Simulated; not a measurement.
# CH4S (triplet): correlated methods under varied settings at distance C1–H5 along a hydrogen transfer = 1.141 Å

Aim: run CH4S (triplet) at one geometry under a spread of methods and options, and see what each costs and gives.

Computed with an electronic-structure code, Gaussian basis. Level: the settings change from run to run.

7 further runs of the same task are left out: 7 that didn't finish.

## (1) The system

The geometry derives from fragments relaxed apart (PBE0/def2-TZVP) and kept rigid, so it is no stationary point. A hydrogen atom is moved between rigid fragments.

6 atoms, charge 0, spin multiplicity 3.

Atoms are counted from 1 here; the program's logs count them from 0.

Bond lengths: C1–H2 1.090 Å, C1–H3 1.090 Å, C1–H4 1.090 Å, C1–H5 1.141 Å. Angles: H2–C1–H3 109.5°, H2–C1–H4 109.5°, H2–C1–H5 109.5°, H3–C1–H4 109.5°, H3–C1–H5 109.5°, H4–C1–H5 109.5°.

## (2) NEVPT4(SD)(4,7)/STO-3G

The input, in.yaml:

```yaml
crystal:
  periodic: [false, false, false]
  atoms:
    - {symbol: C, position_ang: [-1.887353, 0.000000, 0.000000]}
    - {symbol: H, position_ang: [-2.250558, 1.027301, 0.000000]}
    - {symbol: H, position_ang: [-2.250558, -0.513650, 0.889668]}
    - {symbol: H, position_ang: [-2.250558, -0.513650, -0.889669]}
    - {symbol: H, position_ang: [-0.746353, 0.000000, 0.000000]}
    - {symbol: S, position_ang: [0.942647, 0.000000, 0.000000]}
basis:
  gaussian: {orbitals: STO-3G}
magnetization: {spin_polarized: false, initial_magnetization: 2}
correlation: {method: fic_nevpt4_sd, electrons: valence, active_space: {window: {electrons: 4, orbitals: 7}}}
```

Command:

```bash
$ dft run in.yaml --threads 1 --pin off --events-out ev --progress --plain --max-ram 2393MiB
```

The log of the run:

```text
Functional definition: HF
  name "HF"
  cite "Fock, Z. Phys. 61, 126 (1930) doi:10.1007/BF01340294"
  parent pbe
  exchange = exact_x
  correlation = 0
212 factors; integrals over basis functions are off by at most 2.7e-5 eV
mean field evaluation 1: about -11776.7509 eV, gradient 8.3e0 eV
mean field evaluation 2: about -11776.8050 eV, gradient 8.3e0 eV
mean field evaluation 4: about -11777.6647 eV, gradient 1.0e0 eV
mean field evaluation 8: about -11777.6780 eV, gradient 1.4e-5 eV
mean field evaluation 16: about -11777.6780 eV, gradient 4.2e-6 eV
mean field evaluation 32: about -11777.6780 eV, gradient 8.0e-7 eV
mean field evaluation 64: about -11777.3761 eV, gradient 3.3e-1 eV
mean field -11777.67800160 eV, -432.8216833620 hartree, gradient 2.0e-6 eV, S^2 2.000000; 10 other end points of the search recorded, 0 dependent functions left out
reference -11777.67800160 eV, -432.8216833620 hartree; 14, 12 occupied and 4, 6 virtual orbitals, 212 factors
state -11778.17476384 eV, -432.8399390375 hartree
state -11778.17476384 eV, -432.8399390375 hartree; corrected -11779.81899239 eV, -432.9003633221 hartree
Total energy: -11779.81899239 eV, -432.9003633221 hartree
```

It took 1.2 s on 1 thread of Arm Neoverse V1, shared host.

From the report: 261 determinants; active occupations 1.98, 1.00, 1.00, 0.02, 0.00, 0.00, 0.00.

## (3) CCSD(T) on ROHF/6-31G

in.yaml: that of step 2 with these lines changed.

```diff
@@ -10,4 +10,5 @@
 basis:
-  gaussian: {orbitals: STO-3G}
+  gaussian: {orbitals: 6-31G}
 magnetization: {spin_polarized: false, initial_magnetization: 2}
-correlation: {method: fic_nevpt4_sd, electrons: valence, active_space: {window: {electrons: 4, orbitals: 7}}}
+correlation: {method: ccsd_t, electrons: all}
+scf: {lower_state_search: off}
```

Launched as before.

The log of the run:

```text
Functional definition: HF
  name "HF"
  cite "Fock, Z. Phys. 61, 126 (1930) doi:10.1007/BF01340294"
  parent pbe
  exchange = exact_x
  correlation = 0
these checks for a lower state are left out or cut short: stability, starts, cluster_reference, orbital_swaps, neighbouring_geometries, increment
395 factors; integrals over basis functions are off by at most 2.2e-4 eV
mean field evaluation 1: about -11906.9009 eV, gradient 1.5e1 eV
mean field evaluation 2: about -11906.8977 eV, gradient 1.5e1 eV
mean field evaluation 4: about -11907.8545 eV, gradient 2.2e0 eV
mean field evaluation 8: about -11907.8901 eV, gradient 2.2e-4 eV
mean field -11907.89005087 eV, -437.6068879118 hartree, gradient 1.8e-6 eV, S^2 2.000000; 0 other end points of the search recorded, 0 dependent functions left out
reference -11907.89005087 eV, -437.6068879118 hartree; 14, 12 occupied and 16, 18 virtual orbitals, 395 factors
second order -3.50500847 eV of doubles, -0.03820723 eV of singles
cycle   1  -4.00579162 eV  change   -4.6e-1 eV  update   5.3e-2
cycle   2  -4.21585160 eV  change   -2.1e-1 eV  update   2.1e-2
cycle   3  -4.23431335 eV  change   -1.8e-2 eV  update   6.7e-3
cycle   4  -4.23479456 eV  change   -4.8e-4 eV  update   2.7e-3
cycle   5  -4.23469207 eV  change    1.0e-4 eV  update   8.7e-4
cycle   6  -4.23446415 eV  change    2.3e-4 eV  update   2.3e-4
cycle   7  -4.23440641 eV  change    5.8e-5 eV  update   6.7e-5
cycle   8  -4.23440767 eV  change   -1.3e-6 eV  update   2.2e-5
perturbative correction -0.06569245 eV, -0.0024141532 hartree
Total energy: -11912.19015100 eV, -437.7649136767 hartree
Checks for a lower state left out: stability, starts, cluster_reference, orbital_swaps, neighbouring_geometries, increment
```

It took 1.1 s on 1 thread of Arm Neoverse V1, shared host.

From the report: correlation -4.3001 eV; T1 0.010; largest double amplitude 0.04.

## (4) CISDTQ/STO-3G

in.yaml: that of step 3 with these lines changed.

```diff
@@ -10,5 +10,5 @@
 basis:
-  gaussian: {orbitals: 6-31G}
+  gaussian: {orbitals: STO-3G}
 magnetization: {spin_polarized: false, initial_magnetization: 2}
-correlation: {method: ccsd_t, electrons: all}
-scf: {lower_state_search: off}
+correlation: {active_space: {ras: {orbitals: [6, 2, 4], electrons: 14, max_holes: 4, max_particles: 4}, fixed_orbitals: true}}
+scf: {lower_state_search: light}
```

Launched as before.

The log of the run:

```text
Functional definition: HF
  name "HF"
  cite "Fock, Z. Phys. 61, 126 (1930) doi:10.1007/BF01340294"
  parent pbe
  exchange = exact_x
  correlation = 0
212 factors; integrals over basis functions are off by at most 2.7e-5 eV
mean field evaluation 1: about -11776.7509 eV, gradient 8.3e0 eV
mean field evaluation 2: about -11776.8050 eV, gradient 8.3e0 eV
mean field evaluation 4: about -11777.6647 eV, gradient 1.0e0 eV
mean field evaluation 8: about -11777.6780 eV, gradient 1.4e-5 eV
mean field evaluation 16: about -11777.6780 eV, gradient 4.2e-6 eV
mean field evaluation 32: about -11777.6780 eV, gradient 8.0e-7 eV
mean field evaluation 64: about -11777.3761 eV, gradient 3.3e-1 eV
mean field -11777.67800160 eV, -432.8216833620 hartree, gradient 2.0e-6 eV, S^2 2.000000; 10 other end points of the search recorded, 0 dependent functions left out
reference -11777.67800160 eV, -432.8216833620 hartree; 14, 12 occupied and 4, 6 virtual orbitals, 212 factors
state -11779.96332226 eV, -432.9056673471 hartree
Total energy: -11779.96332226 eV, -432.9056673471 hartree
```

Run time: 1 s. Hardware: 1 thread of Arm Neoverse V1, shared host.

From the report: 85,696 determinants.

## (5) HF/cc-pVDZ

in.yaml: that of step 4 with these lines changed.

```diff
@@ -10,5 +10,5 @@
 basis:
-  gaussian: {orbitals: STO-3G}
-magnetization: {spin_polarized: false, initial_magnetization: 2}
-correlation: {active_space: {ras: {orbitals: [6, 2, 4], electrons: 14, max_holes: 4, max_particles: 4}, fixed_orbitals: true}}
-scf: {lower_state_search: light}
+  gaussian: {orbitals: cc-pVDZ}
+magnetization: {spin_polarized: true, initial_magnetization: 2}
+hamiltonian: {xc: hf}
+output: {forces: true, orbitals: {seedname: orbitals}}
```

Same command.

The log of the run:

```text
Functional definition: HF
  name "HF"
  cite "Fock, Z. Phys. 61, 126 (1930) doi:10.1007/BF01340294"
  parent pbe
  exchange = exact_x
  correlation = 0
496 factors; integrals over basis functions are off by at most 1.4e-3 eV
mean field evaluation 1: about -11907.9047 eV, gradient 1.4e1 eV
mean field evaluation 2: about -11907.9393 eV, gradient 1.4e1 eV
mean field evaluation 4: about -11909.2140 eV, gradient 1.8e0 eV
mean field evaluation 8: about -11909.2536 eV, gradient 1.6e-1 eV
mean field evaluation 16: about -11909.2543 eV, gradient 6.5e-6 eV
mean field evaluation 32: about -11909.2518 eV, gradient 5.5e-1 eV
mean field evaluation 64: about -11909.2543 eV, gradient 6.5e-4 eV
mean field evaluation 96: about -11909.2533 eV, gradient 2.2e-1 eV
mean field evaluation 128: about -11909.2502 eV, gradient 4.2e-1 eV
mean field evaluation 160: about -11909.2543 eV, gradient 4.8e-5 eV
mean field -11909.25431076 eV, -437.6570235380 hartree, gradient 6.5e-6 eV, S^2 2.016588; 3 other end points of the search recorded, 0 dependent functions left out
the calculation of the forces begins
reference -11909.25431076 eV, -437.6570235380 hartree; 14, 12 occupied and 38, 40 virtual orbitals, 496 factors
Total energy: -11909.25431076 eV, -437.6570235380 hartree
Atom 0 at    -1.887353     0.000000     0.000000 Å, force    -0.313926    -0.044825    -0.000000 eV/Å
Atom 1 at    -2.250558     1.027301     0.000000 Å, force     0.124521     0.081904     0.000000 eV/Å
Atom 2 at    -2.250558    -0.513650     0.889668 Å, force     0.125559    -0.020878     0.068003 eV/Å
Atom 3 at    -2.250558    -0.513650    -0.889669 Å, force     0.125559    -0.020878    -0.068003 eV/Å
Atom 4 at    -0.746353     0.000000     0.000000 Å, force    -2.669194    -0.000167     0.000000 eV/Å
Atom 5 at     0.942647     0.000000     0.000000 Å, force     2.607480     0.004843    -0.000000 eV/Å
Dipole moment:    -0.184741     0.000014     0.000000 e Å
```

It took 1.8 s on 1 thread of Arm Neoverse V1, shared host.

From the report: ⟨S²⟩ of the determinant 2.017 (pure triplet: 2.00).

## (6) CCSD(T)/6-31G

in.yaml: that of step 5 with these lines changed.

```diff
@@ -10,5 +10,6 @@
 basis:
-  gaussian: {orbitals: cc-pVDZ}
+  gaussian: {orbitals: 6-31G, point_charges: [{charge: -1.00, position_ang: [4.164, 0.122, 0.554]}]}
 magnetization: {spin_polarized: true, initial_magnetization: 2}
-hamiltonian: {xc: hf}
-output: {forces: true, orbitals: {seedname: orbitals}}
+hamiltonian: {xc: {name: PBE0}}
+correlation: {method: ccsd_t, electrons: outside_noble_gas, diis_vectors: 4}
+output: {forces: true}
```

The command is unchanged.

The log of the run:

```text
Functional definition: PBE0
  name "PBE0"
  cite "Adamo & Barone, J. Chem. Phys. 110, 6158 (1999) doi:10.1063/1.478522"
  cite "Perdew, Burke & Ernzerhof, Phys. Rev. Lett. 77, 3865 (1996) doi:10.1103/PhysRevLett.77.3865"
  parent pbe
  parameter a = 0.25
  parameter kappa = 0.804
  parameter beta = 0.06672455060314922
  exchange = (1 - a)*pbe_x(kappa = kappa, mu = beta*pi^2/3) + a*exact_x
  correlation = pbe_c(beta = beta)
395 factors; integrals over basis functions are off by at most 2.2e-4 eV
mean field evaluation 1: about -11925.4635 eV, gradient 2.5e1 eV
mean field evaluation 2: about -11925.5801 eV, gradient 2.5e1 eV
mean field evaluation 4: about -11928.6985 eV, gradient 1.4e0 eV
mean field evaluation 8: about -11928.7333 eV, gradient 9.7e-2 eV
mean field evaluation 16: about -11928.7353 eV, gradient 3.0e-4 eV
mean field evaluation 32: about -11928.7358 eV, gradient 1.0e-1 eV
mean field evaluation 64: about -11928.7396 eV, gradient 1.0e-2 eV
mean field -11928.74327350 eV, -438.3732297086 hartree, gradient 1.7e-8 eV, S^2 2.002729; 5 other end points of the search recorded, 0 dependent functions left out
6 core orbitals not correlated: weight in the atoms' cores, before any rotation towards them, 1.000 or more for the frozen orbitals, at most 0.000 for the correlated occupied ones
reference -11907.89306667 eV, -437.6069987404 hartree; 8, 6 occupied and 16, 18 virtual orbitals, 395 factors
second order -3.42676527 eV of doubles, -0.09970662 eV of singles
cycle   1  -3.94904807 eV  change   -4.3e-1 eV  update   5.0e-2
cycle   2  -4.13710139 eV  change   -1.9e-1 eV  update   1.8e-2
cycle   3  -4.15938640 eV  change   -2.2e-2 eV  update   4.7e-3
cycle   4  -4.16085385 eV  change   -1.5e-3 eV  update   1.6e-3
cycle   5  -4.16100300 eV  change   -1.5e-4 eV  update   4.8e-4
cycle   6  -4.16102195 eV  change   -1.9e-5 eV  update   1.6e-4
cycle   7  -4.16103059 eV  change   -8.6e-6 eV  update   5.4e-5
cycle   8  -4.16101478 eV  change    1.6e-5 eV  update   1.9e-5
cycle   9  -4.16101311 eV  change    1.7e-6 eV  update   6.1e-6
cycle  10  -4.16101064 eV  change    2.5e-6 eV  update   2.6e-6
cycle  11  -4.16101033 eV  change    3.1e-7 eV  update   1.0e-6
cycle  12  -4.16101011 eV  change    2.2e-7 eV  update   3.7e-7
cycle  13  -4.16101009 eV  change    2.3e-8 eV  update   1.5e-7
cycle  14  -4.16101008 eV  change    9.1e-9 eV  update   9.9e-8
cycle  15  -4.16101006 eV  change    1.6e-8 eV  update   9.0e-8
cycle   1  -4.16101004 eV  update   1.1e-7
cycle   2  -4.16101002 eV  change    1.5e-8 eV  update   8.9e-8
cycle   3  -4.16101003 eV  change   -2.0e-9 eV  update   8.7e-8
cycle   4  -4.16101003 eV  change   -2.1e-9 eV  update   8.7e-8
cycle   5  -4.16101003 eV  change   -1.5e-9 eV  update   8.6e-8
cycle   6  -4.16101003 eV  change    1.9e-9 eV  update   8.5e-8
cycle   7  -4.16101003 eV  change    2.4e-9 eV  update   8.5e-8
cycle   8  -4.16101002 eV  change    1.7e-9 eV  update   8.4e-8
cycle   9  -4.16101002 eV  change  -8.9e-10 eV  update   8.3e-8
cycle  10  -4.16101003 eV  change   -9.5e-9 eV  update   7.7e-8
cycle  11  -4.16101004 eV  change   -3.7e-9 eV  update   5.7e-8
cycle  12  -4.16101003 eV  change    5.4e-9 eV  update   3.5e-8
cycle  13  -4.16101003 eV  change    6.2e-9 eV  update   2.7e-8
cycle  14  -4.16101002 eV  change    2.9e-9 eV  update   2.3e-8
cycle  15  -4.16101003 eV  change   -2.0e-9 eV  update   1.7e-8
cycle  16  -4.16101003 eV  change   -2.6e-9 eV  update   1.0e-8
cycle  17  -4.16101003 eV  change  -2.1e-10 eV  update   6.3e-9
cycle  18  -4.16101003 eV  change   6.3e-10 eV  update   5.2e-9
cycle  19  -4.16101003 eV  change   4.2e-10 eV  update   5.0e-9
cycle  20  -4.16101003 eV  change   1.9e-10 eV  update   4.9e-9
cycle  21  -4.16101003 eV  change  -2.0e-10 eV  update   4.7e-9
cycle  22  -4.16101003 eV  change  -2.1e-10 eV  update   4.5e-9
cycle  23  -4.16101003 eV  change   1.8e-12 eV  update   4.4e-9
cycle  24  -4.16101003 eV  change   9.0e-11 eV  update   4.4e-9
cycle  25  -4.16101003 eV  change   8.3e-11 eV  update   4.4e-9
cycle  26  -4.16101003 eV  change   8.8e-11 eV  update   4.4e-9
cycle  27  -4.16101003 eV  change  -8.8e-11 eV  update   4.3e-9
cycle  28  -4.16101003 eV  change  -1.8e-10 eV  update   4.1e-9
cycle  29  -4.16101003 eV  change   7.8e-12 eV  update   3.9e-9
perturbative correction -0.06571185 eV, -0.0024148658 hartree
the calculation of the forces begins
Total energy: -11912.11978855 eV, -437.7623279042 hartree
Atom 0 at    -1.887353     0.000000     0.000000 Å, force    -0.046147     0.048583     0.031687 eV/Å
Atom 1 at    -2.250558     1.027301     0.000000 Å, force    -0.072570     0.440971    -0.006469 eV/Å
Atom 2 at    -2.250558    -0.513650     0.889668 Å, force    -0.068423    -0.239881     0.380229 eV/Å
Atom 3 at    -2.250558    -0.513650    -0.889669 Å, force    -0.069776    -0.241947    -0.396830 eV/Å
Atom 4 at    -0.746353     0.000000     0.000000 Å, force    -2.822919    -0.001153    -0.006792 eV/Å
Atom 5 at     0.942647     0.000000     0.000000 Å, force     3.264382    -0.000055     0.028132 eV/Å
Dipole moment:     0.087406     0.004635     0.021444 e Å
```

Wall time 9.5 s (1 thread of Arm Neoverse V1, shared host).

From the report: ⟨S²⟩ of the determinant 2.003 (pure triplet: 2.00); correlation -4.2267 eV; T1 0.013; largest double amplitude 0.04. The orbitals are Kohn-Sham ones, so correlation energy and T1 don't compare with those on Hartree-Fock orbitals.

## (7) BCCD on UHF/cc-pVDZ

in.yaml: that of step 6 with these lines changed.

```diff
@@ -10,6 +10,5 @@
 basis:
-  gaussian: {orbitals: 6-31G, point_charges: [{charge: -1.00, position_ang: [4.164, 0.122, 0.554]}]}
+  gaussian: {orbitals: cc-pVDZ}
 magnetization: {spin_polarized: true, initial_magnetization: 2}
-hamiltonian: {xc: {name: PBE0}}
-correlation: {method: ccsd_t, electrons: outside_noble_gas, diis_vectors: 4}
-output: {forces: true}
+correlation: {method: bccd, electrons: outside_noble_gas}
+scf: {lower_state_search: full}
```

Launched as before.

The log of the run:

```text
Functional definition: HF
  name "HF"
  cite "Fock, Z. Phys. 61, 126 (1930) doi:10.1007/BF01340294"
  parent pbe
  exchange = exact_x
  correlation = 0
496 factors; integrals over basis functions are off by at most 1.4e-3 eV
mean field evaluation 1: about -11907.9047 eV, gradient 1.4e1 eV
mean field evaluation 2: about -11907.9393 eV, gradient 1.4e1 eV
mean field evaluation 4: about -11909.2140 eV, gradient 1.8e0 eV
mean field evaluation 8: about -11909.2536 eV, gradient 1.6e-1 eV
mean field evaluation 16: about -11909.0124 eV, gradient 4.8e0 eV
mean field evaluation 32: about -11909.2543 eV, gradient 1.5e-5 eV
mean field evaluation 64: about -11909.2541 eV, gradient 7.1e-2 eV
mean field evaluation 96: about -11908.3996 eV, gradient 6.5e-3 eV
mean field evaluation 128: about -11909.2543 eV, gradient 8.5e-5 eV
mean field evaluation 160: about -11908.4595 eV, gradient 7.3e-1 eV
mean field evaluation 192: about -11897.7944 eV, gradient 7.4e-1 eV
mean field evaluation 224: about -11897.9736 eV, gradient 2.2e-5 eV
mean field evaluation 256: about -11909.2543 eV, gradient 3.6e-4 eV
mean field evaluation 288: about -11909.2500 eV, gradient 4.1e-1 eV
mean field -11909.25431076 eV, -437.6570235380 hartree, gradient 4.1e-6 eV, S^2 2.016588; 14 other end points of the search recorded, 0 dependent functions left out
determinant -11909.25431076 eV, -437.6570235380 hartree, with singles and doubles -11917.35934526 eV, -437.9548780620 hartree
determinant -11908.39960367 eV, -437.6256136317 hartree, with singles and doubles -11916.50688939 eV, -437.9235508868 hartree
6 core orbitals not correlated: weight in the atoms' cores, before any rotation towards them, 1.000 or more for the frozen orbitals, at most 0.000 for the correlated occupied ones
reference -11909.25431076 eV, -437.6570235380 hartree; 8, 6 occupied and 38, 40 virtual orbitals, 496 factors
second order -6.99364819 eV of doubles, -0.00000000 eV of singles
cycle   1  -8.09885216 eV  change    6.2e-3 eV  update   2.3e-3
cycle   2  -8.09824090 eV  change    6.1e-4 eV  update   5.8e-4
cycle   3  -8.09823649 eV  change    4.4e-6 eV  update   3.0e-4
cycle   4  -8.09828695 eV  change   -5.0e-5 eV  update   1.1e-4
cycle   5  -8.09831521 eV  change   -2.8e-5 eV  update   3.5e-5
cycle   6  -8.09830988 eV  change    5.3e-6 eV  update   1.3e-5
Total energy: -11917.35262064 eV, -437.9546309368 hartree
```

It took 5.5 s on 1 thread of Arm Neoverse V1, shared host.

From the report: ⟨S²⟩ of the determinant 2.017 (pure triplet: 2.00); correlation -8.0983 eV; largest double amplitude 0.04.

(Continued in part 2 of 2.)
